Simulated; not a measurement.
# P₂ (singlet): correlated methods under varied settings

What do other methods and options give for P₂ (singlet) at this geometry, and how long do they take?

Program: an electronic-structure code, Gaussian basis. Level of theory: the settings change from run to run. These are calculated values, not measurements.

16 further runs of the same task are left out: 6 that didn't finish, 10 set aside as unsound or not needed.

**1. The system**

The geometry is a PBE0/def2-TZVP stationary point (not a proven minimum) of the parent state, kept for this charge and spin.

2 atoms, charge 0, spin multiplicity 1.

Atoms are counted from 1 here; the program's logs count them from 0.

Bond lengths: P1–P2 2.056 Å.

Coordinates:

```
P     0.00000    0.00000    0.00000
P     0.00000    0.00000    2.05580
```

**2. CCSDT on UHF/6-31G**

in.yaml reads:

```yaml
crystal:
  periodic: [false, false, false]
  atoms:
    - {symbol: P, position_ang: [0.000000, 0.000000, 0.000000]}
    - {symbol: P, position_ang: [0.000000, 0.000000, 2.055800]}
basis:
  gaussian: {orbitals: 6-31G}
magnetization: {spin_polarized: true, initial_magnetization: 0}
correlation: {method: ccsdt, electrons: outside_noble_gas}
```

On the command line:

```bash
$ dft run in.yaml --threads 1 --pin off --events-out ev --progress --plain --max-ram 2393MiB
```

Output, cut to the lines that bear on the results:

```text
Functional definition: HF
  name "HF"
  cite "Fock, Z. Phys. 61, 126 (1930) doi:10.1007/BF01340294"
  parent pbe
[...]
492 factors; integrals over basis functions are off by at most 2.9e-8 eV
[...]
mean field -18541.40098092 eV, -681.3839182358 hartree, gradient 1.9e-6 eV, S^2 1.278114; 10 other end points of the search recorded, 0 dependent functions left out
determinant -18541.40098092 eV, -681.3839182358 hartree, with singles and doubles -18544.60474335 eV, -681.5016543337 hartree
determinant -18540.62870177 eV, -681.3555375007 hartree, with singles and doubles -18544.72290233 eV, -681.5059965960 hartree
determinant -18538.39118503 eV, -681.2733102770 hartree, with singles and doubles -18541.23436894 eV, -681.3777953585 hartree
determinant -18538.13177999 eV, -681.2637773175 hartree, with singles and doubles -18541.08944884 eV, -681.3724696431 hartree
determinant -18541.40098092 eV, -681.3839182358 hartree, with singles and doubles -18544.63513875 eV, -681.5027713439 hartree
determinant -18540.62870177 eV, -681.3555375007 hartree, with singles and doubles -18544.71141268 eV, -681.5055743593 hartree
10 core orbitals not correlated: weight in the atoms' cores, before any rotation towards them, 1.000 or more for the frozen orbitals, at most 0.000 for the correlated occupied ones
reference -18540.62870177 eV, -681.3555375007 hartree; 5, 5 occupied and 11, 11 virtual orbitals, 492 factors
second order -2.78339694 eV of doubles, -0.00000000 eV of singles
cycle   1  -2.90822681 eV  change   -1.2e-1 eV  update   1.7e-1
[...]
cycle  18  -4.16227924 eV  change   -5.5e-7 eV  update   3.2e-7
WARN: the results are in doubt because among natural orbitals full CI differs from the method by -0.081 eV
Total energy: -18544.79098102 eV, -681.5084984417 hartree
In doubt: among natural orbitals full CI differs from the method by -0.081 eV
```

It took 2.2 s on 1 thread of Arm Neoverse V2, shared host.

From the report: ⟨S²⟩ of the determinant 0.745 (pure singlet: 0.00); correlation -4.1623 eV; T1 0.128; largest double amplitude 0.23. The determinant is far from a pure spin state, so its energy mixes those of several spin states (harmless only where they are near-degenerate, as at dissociation). The program marks this result as in doubt; its last lines say why.

**3. CCSDT(Q)/B/6-31G**

in.yaml reads:

```yaml
crystal:
  periodic: [false, false, false]
  atoms:
    - {symbol: P, position_ang: [0.000000, 0.000000, 0.000000]}
    - {symbol: P, position_ang: [0.000000, 0.000000, 2.055800]}
basis:
  gaussian: {orbitals: 6-31G}
magnetization: {spin_polarized: false}
hamiltonian: {xc: {name: PBE}, pseudopotentials: {relativity: scalar}}
correlation: {method: ccsdt_q_b, electrons: all}
```

Launched as before.

Output, cut to the lines that bear on the results:

```text
Functional definition: PBE
  name "PBE"
  cite "Perdew, Burke & Ernzerhof, Phys. Rev. Lett. 77, 3865 (1996) doi:10.1103/PhysRevLett.77.3865"
  parent pbe
[...]
492 factors; integrals over basis functions are off by at most 2.9e-8 eV
[...]
mean field -18606.18791244 eV, -683.7647940552 hartree, gradient 5.3e-7 eV, S^2 0.000000; 0 other end points of the search recorded, 0 dependent functions left out
reference -18579.91806047 eV, -682.7993948015 hartree; 15, 15 occupied and 11, 11 virtual orbitals, 492 factors
second order -4.93084341 eV of doubles, -0.33508997 eV of singles
cycle   1  -4.22140294 eV  change     1.0e0 eV  update   1.5e-1
[...]
cycle  13  -4.89181718 eV  change    1.0e-7 eV  update   7.5e-7
perturbative correction -0.09481309 eV, -0.0034843166 hartree
Total energy: -18584.90469073 eV, -682.9826500837 hartree
Relativity: scalar
```

Wall time 6 s (1 thread of Arm Neoverse V2, shared host).

From the report: correlation -4.9866 eV; T1 0.010; largest double amplitude 0.19. The orbitals are Kohn-Sham ones, so correlation energy and T1 don't compare with those on Hartree-Fock orbitals.

**4. MRCISD+Q(relaxed)(6,5)/cc-pVDZ**

in.yaml reads:

```yaml
crystal:
  periodic: [false, false, false]
  atoms:
    - {symbol: P, position_ang: [0.000000, 0.000000, 0.000000]}
    - {symbol: P, position_ang: [0.000000, 0.000000, 2.055800]}
basis:
  gaussian: {orbitals: cc-pVDZ}
correlation: {method: fic_mrcisd_q_relaxed, electrons: outside_noble_gas, active_space: {window: {electrons: 6, orbitals: 5}}}
accuracy: high
scf: {lower_state_search: off}
```

The command is unchanged.

Output, cut to the lines that bear on the results:

```text
Functional definition: HF
  name "HF"
  cite "Fock, Z. Phys. 61, 126 (1930) doi:10.1007/BF01340294"
  parent pbe
[...]
690 factors; integrals over basis functions are off by at most 3.5e-9 eV
[...]
mean field -18542.99629103 eV, -681.4425448012 hartree, gradient 3.1e-8 eV, S^2 0.000000; 0 other end points of the search recorded, 0 dependent functions left out
reference -18542.99629103 eV, -681.4425448012 hartree; 15, 15 occupied and 21, 21 virtual orbitals, 690 factors
state -18545.08753618 eV, -681.5193966429 hartree
contracted CI cycle   1: correlation 0.00000000 eV, 0.0000000000 hartree, residual 1.55e1 eV
contracted CI cycle   2: correlation -4.74733054 eV, -0.1744611794 hartree, residual 2.97e0 eV
contracted CI cycle   3: correlation -4.91551538 eV, -0.1806418585 hartree, residual 9.67e-1 eV
[...]
contracted CI cycle  10: correlation -4.93947478 eV, -0.1815223502 hartree, residual 2.43e-3 eV
contracted CI cycle  11: correlation -4.93947491 eV, -0.1815223547 hartree, residual 7.65e-4 eV
contracted CI cycle  12: correlation -4.93947492 eV, -0.1815223552 hartree, residual 2.45e-4 eV
contracted CI cycle  13: correlation -4.93947492 eV, -0.1815223553 hartree, residual 9.55e-5 eV
contracted CI cycle  14: correlation -4.93947492 eV, -0.1815223553 hartree, residual 3.32e-5 eV
contracted CI cycle  15: correlation -4.93947492 eV, -0.1815223553 hartree, residual 9.94e-6 eV
contracted CI cycle  16: correlation -4.93947492 eV, -0.1815223553 hartree, residual 4.75e-6 eV
contracted CI cycle  17: correlation -4.93947492 eV, -0.1815223553 hartree, residual 1.54e-6 eV
state -18545.08753618 eV, -681.5193966429 hartree; corrected -18550.58409994 eV, -681.7213916353 hartree
Total energy: -18550.58409994 eV, -681.7213916353 hartree
Checks for a lower state left out: stability, starts, cluster_reference, orbital_swaps, neighbouring_geometries, increment
```

It took 1.3 s on 1 thread of Arm Neoverse V2, shared host.

From the report: 16 determinants; active occupations 1.99, 1.86, 1.86, 0.14, 0.14.

**5. NEVPT2(4,4)/STO-3G**

in.yaml reads:

```yaml
crystal:
  periodic: [false, false, false]
  atoms:
    - {symbol: P, position_ang: [0.000000, 0.000000, 0.000000]}
    - {symbol: P, position_ang: [0.000000, 0.000000, 2.055800]}
basis:
  gaussian: {orbitals: STO-3G}
correlation: {method: sc_nevpt2, electrons: outside_noble_gas, active_space: {window: {electrons: 4, orbitals: 4}}}
accuracy: high
```

The command is unchanged.

Output:

```text
Functional definition: HF
  name "HF"
  cite "Fock, Z. Phys. 61, 126 (1930) doi:10.1007/BF01340294"
  parent pbe
  exchange = exact_x
  correlation = 0
299 factors; integrals over basis functions are off by at most 3.9e-9 eV
mean field evaluation 1: about -18332.5588 eV, gradient 1.5e0 eV
mean field evaluation 2: about -18332.5562 eV, gradient 1.5e0 eV
mean field evaluation 4: about -18332.5597 eV, gradient 1.1e-4 eV
mean field evaluation 8: about -18332.5597 eV, gradient 1.4e-8 eV
mean field evaluation 16: about -18332.2964 eV, gradient 1.9e0 eV
mean field -18332.55970008 eV, -673.7091427227 hartree, gradient 1.4e-8 eV, S^2 0.000000; 2 other end points of the search recorded, 0 dependent functions left out; unrestricted orbitals would lower it
reference -18332.55970008 eV, -673.7091427227 hartree; 15, 15 occupied and 3, 3 virtual orbitals, 299 factors
state -18336.16696940 eV, -673.8417074251 hartree
state -18336.16696940 eV, -673.8417074251 hartree; corrected -18337.13363203 eV, -673.8772316216 hartree
Total energy: -18337.13363203 eV, -673.8772316216 hartree
```

It took 0.15 s on 1 thread of Arm Neoverse V2, shared host.

From the report: 12 determinants; active occupations 1.74, 1.74, 0.26, 0.26.

**6. CCSD(T) on UHF/6-31G**

in.yaml reads:

```yaml
crystal:
  periodic: [false, false, false]
  atoms:
    - {symbol: P, position_ang: [0.000000, 0.000000, 0.000000]}
    - {symbol: P, position_ang: [0.000000, 0.000000, 2.055800]}
basis:
  gaussian: {orbitals: 6-31G}
magnetization: {spin_polarized: true, initial_magnetization: 0}
hamiltonian: {pseudopotentials: {relativity: none}}
correlation: {method: ccsd_t, electrons: all}
```

Launched as before.

Output, cut to the lines that bear on the results:

```text
Functional definition: HF
  name "HF"
  cite "Fock, Z. Phys. 61, 126 (1930) doi:10.1007/BF01340294"
  parent pbe
[...]
280 factors; integrals over basis functions are off by at most 1.5e-4 eV
[...]
mean field -18541.40082357 eV, -681.3839124532 hartree, gradient 2.0e-6 eV, S^2 1.278178; 10 other end points of the search recorded, 0 dependent functions left out
determinant -18541.40082357 eV, -681.3839124532 hartree, with singles and doubles -18544.77192099 eV, -681.5077979983 hartree
determinant -18540.62844266 eV, -681.3555279783 hartree, with singles and doubles -18544.89084509 eV, -681.5121683787 hartree
determinant -18538.39095837 eV, -681.2733019473 hartree, with singles and doubles -18541.40400114 eV, -681.3840292267 hartree
determinant -18538.13151926 eV, -681.2637677360 hartree, with singles and doubles -18541.25801512 eV, -681.3786643397 hartree
determinant -18541.40082357 eV, -681.3839124532 hartree, with singles and doubles -18544.80181712 eV, -681.5088966609 hartree
determinant -18540.62844266 eV, -681.3555279783 hartree, with singles and doubles -18544.87922212 eV, -681.5117412424 hartree
[...]
reference -18540.62844266 eV, -681.3555279783 hartree; 15, 15 occupied and 11, 11 virtual orbitals, 280 factors
second order -2.97615490 eV of doubles, -0.00000000 eV of singles
cycle   1  -4.25079100 eV  change   -1.2e-5 eV  update   3.4e-6
perturbative correction -0.12393319 eV, -0.0045544609 hartree
Total energy: -18545.00316685 eV, -681.5162961272 hartree
```

It took 2.8 s on 1 thread of Arm Neoverse V2, shared host.

From the report: ⟨S²⟩ of the determinant 0.745 (pure singlet: 0.00); correlation -4.3747 eV; T1 0.080; largest double amplitude 0.23. The determinant is far from a pure spin state, so its energy mixes those of several spin states (harmless only where they are near-degenerate, as at dissociation).

**7. CCSDT(Q) on UHF/6-31G**

Edit in.yaml of step 6 so:

```diff
@@ -8,3 +8,4 @@
 magnetization: {spin_polarized: true, initial_magnetization: 0}
-hamiltonian: {pseudopotentials: {relativity: none}}
-correlation: {method: ccsd_t, electrons: all}
+correlation: {method: ccsdt_q, electrons: outside_noble_gas}
+scf: {lower_state_search: off}
+output: {forces: true}
```

Same command.

Output, cut to the lines that bear on the results:

```text
Functional definition: HF
  name "HF"
  cite "Fock, Z. Phys. 61, 126 (1930) doi:10.1007/BF01340294"
  parent pbe
[...]
492 factors; integrals over basis functions are off by at most 2.9e-8 eV
[...]
mean field -18541.40098092 eV, -681.3839182358 hartree, gradient 1.9e-6 eV, S^2 1.278114; 2 other end points of the search recorded, 0 dependent functions left out
10 core orbitals not correlated: weight in the atoms' cores, before any rotation towards them, 1.000 or more for the frozen orbitals, at most 0.000 for the correlated occupied ones
reference -18541.40098092 eV, -681.3839182358 hartree; 5, 5 occupied and 11, 11 virtual orbitals, 492 factors
second order -1.87810212 eV of doubles, -0.00000000 eV of singles
cycle   1  -2.12551932 eV  change   -2.5e-1 eV  update   1.1e-1
[...]
cycle  20  -3.36197261 eV  change   -6.4e-7 eV  update   2.0e-7
perturbative correction -0.05133184 eV, -0.0018864104 hartree
[...]
Total energy: -18544.81428537 eV, -681.5093548606 hartree
Atom 0 at     0.000000     0.000000     0.000000 Å, force     0.000000     0.000000     0.631290 eV/Å
Atom 1 at     0.000000     0.000000     2.055800 Å, force     0.000000    -0.000000    -0.631290 eV/Å
Dipole moment:    -0.000000     0.000000    -0.000000 e Å
Checks for a lower state left out: starts, cluster_reference, orbital_swaps, neighbouring_geometries, increment
```

It took 8.5 s on 1 thread of Arm Neoverse V2, shared host.

From the report: ⟨S²⟩ of the determinant 1.278 (pure singlet: 0.00); correlation -3.4133 eV; T1 0.141; largest double amplitude 0.24. The determinant is far from a pure spin state, so its energy mixes those of several spin states (harmless only where they are near-degenerate, as at dissociation).

**8. The runs in one table**

Where basis and cores are those of an earlier FCI/6-31G run (-18544.8556 eV), and the state is the same kind, the miss against it is given. † marks a result that the program doubts.

| level | correlated | functions | energy (eV) | from FCI (meV) | time |
| --- | --- | --- | --- | --- | --- |
| CCSDT on UHF/6-31G † | outside noble gas | 26 | -18544.7910 | 64.6 | 2.2 s |
| CCSDT(Q)/B/6-31G (on PBE orbitals, relativity set) | all | 26 | -18584.9047 |  | 6 s |
| MRCISD+Q(relaxed)(6,5)/cc-pVDZ | outside noble gas | 36 | -18550.5841 |  | 1.3 s |
| NEVPT2(4,4)/STO-3G | outside noble gas | 18 | -18337.1336 |  | 0.15 s |
| CCSD(T) on UHF/6-31G | all | 26 | -18545.0032 |  | 2.8 s |
| CCSDT(Q) on UHF/6-31G | outside noble gas | 26 | -18544.8143 | 41.3 | 8.5 s |

**9. Results**

| quantity | value |
| --- | --- |
| runs | 6 |
| quickest | NEVPT2(4,4)/STO-3G, 0.15 s |
| slowest | CCSDT(Q) on UHF/6-31G, 8.5 s |

In words: Total energies in different bases, with other cores or another treatment of relativity can't be set against each other. CCSDT(Q) on UHF/6-31G took 57 times as long as NEVPT2(4,4)/STO-3G; the jobs differ in more than the method. Among the correlated runs with a miss given, it spans +41 to +65 meV.
